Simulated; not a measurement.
According to LDA (plane waves, PAW), Bi$_{2}$Te$_{3}$ in the trigonal phase (R-3m; Bi on 6c, Te on 3a, Te on 6c) relaxes to a = 4.354 Å, c = 29.869 Å. Bi has 6 nearest neighbours from 3.04 Å (octahedral); Te on 3a has 6 nearest neighbours from 3.21 Å (octahedral). Its formation energy from the elements is -0.21 eV/atom, with no fitted shifts.

It is gapped at this level: 0.15 eV (direct). The valence maximum lies at Γ and the conduction minimum at Γ. The electron mass is 0.066, 0.066, 0.074 mₑ (principal values). The hole mass is 0.041, 0.041, 0.078 mₑ (principal values).

Without the LO–TO term the highest mode at Γ lies at 141 cm⁻¹.

Measured, for comparison: a (Å) 4.386 [temperature not stated; as given in Xin Luo, Michael B. Sullivan, Su Ying Quek, Physical Review B (2012), arXiv:1308.1523] against 4.354; c (Å) 30.497 [temperature not stated; as given in Xin Luo, Michael B. Sullivan, Su Ying Quek, Physical Review B (2012), arXiv:1308.1523] against 29.869; ΔH_f (eV/atom) -0.16 [room temperature; 298 K; as given in Amanda Wang, Ryan Kingsbury, Matthew McDermott et al., Scientific Reports (2021), doi:10.1038/s41598-021-94550-5] against -0.21. The calculation is for a static lattice.

The LDA relaxation kept the symmetry of its start. A crystal of weakly bound layers computed without a dispersion correction: the cell and the soft elastic constants depend strongly on that. The references are the lowest solids computed at this level, not always the standard phases. Spin–orbit coupling is left out wherever it is not named.

Potentials: the later of the program's two PAW sets.
